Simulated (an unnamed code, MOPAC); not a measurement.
Band gap of rock-salt SrO: levels of theory against measurement

Reference value: 5.63 eV (measured, zero-point renormalisation of 326 meV (computed, non-adiabatic AHC, without the lattice-expansion part) added back here to the 80 K gap 5.3 eV; inputs from Miglio et al. (2020), arXiv:2011.12765).

Question: What do PM6 semi-empirical Hartree-Fock (MOPAC), LDA, PBE, PBE-D4, r²SCAN-D4, r²SCANh, G0W0@r²SCAN give, and how far is each from the reference?

Answer: 
```tsv
level (code)	value (eV)	cell (Å³/atom)	error (eV)
PM6 semi-empirical Hartree-Fock (MOPAC)	2.86	22.30	-2.77
LDA (unnamed code)	3.16	17.17	-2.47
PBE (unnamed code)	3.32	17.17	-2.31
PBE-D4 (unnamed code)	3.32	17.19	-2.31
r²SCAN-D4 (unnamed code)	3.80	17.06	-1.83
r²SCANh (unnamed code)	4.61	17.08	-1.02
G0W0@r²SCAN (unnamed code)	5.55	17.17	-0.08
```

Leaving aside PM6 semi-empirical Hartree-Fock (MOPAC) (doubt noted below): Of the ranked levels G0W0@r²SCAN (-0.08 eV) comes nearest. Farthest off among them: LDA (-2.47 eV). Of the ranked levels only G0W0@r²SCAN lands within 0.3 eV.

Density-functional gaps are differences of (generalised) Kohn–Sham levels of a static lattice; semilocal ones lie below quasiparticle gaps as a rule. Measured gaps hold zero-point and thermal shifts unless a correction is named. Levels without +SOC have no spin–orbit coupling; where heavier elements are present it shifts gaps, mostly down, and can invert bands.  PM6 semi-empirical Hartree-Fock (MOPAC): the gap is read on the k mesh or supercell of the run alone and can be too large. PM6 semi-empirical Hartree-Fock (MOPAC): the cell moved over 20 % in volume from its start. PM6 semi-empirical Hartree-Fock (MOPAC): the method was fitted mainly to molecules. PM6 semi-empirical Hartree-Fock (MOPAC): gaps of these semi-empirical methods are Hartree–Fock-like level differences, and their formation enthalpies are fitted 298 K values. Values are at the level's own relaxed cell; LDA at the measured cell; PBE at the measured cell; G0W0@r²SCAN at the measured cell. Cutoffs and k meshes differ between the levels. The unnamed code's density-functional and Hartree–Fock values are scalar-relativistic unless marked +SOC, with PAW data made under PBE.

Differences are worked out from the printed values.

The unnamed code is an electronic-structure program.
